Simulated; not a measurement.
**Question.** BaSnO3 (cubic perovskite, Pm-3m) is relaxed with DFT-PBE with PAW potentials. What lattice parameters of the conventional cell result?

**Answer.** a = 4.176 Å.

**Question.** Is it a metal or does it have a gap at this level?

**Answer.** A gap of 0.48 eV, indirect.

Measured, for comparison: gap (eV) 2.95 [indirect, from the absorption edge of a single crystal; temperature not stated; as given in Hyung Joon Kim, Useong Kim, Tai Hoon Kim et al., Physical Review B (2012), arXiv:1207.0764] against 0.48 (no spin–orbit coupling); a (Å) 4.116 [temperature not stated; as given in Woong-Jhae Lee, Hyung Joon Kim, Jeonghun Kang et al., Annual Review of Materials Research (2017), arXiv:1707.09778] against 4.176. The calculation is for a static lattice.

The PBE relaxation kept the symmetry of its start. Scalar-relativistic: spin–orbit coupling is off unless named, which matters more the heavier the elements.

Potentials: the later of the program's two PAW sets.
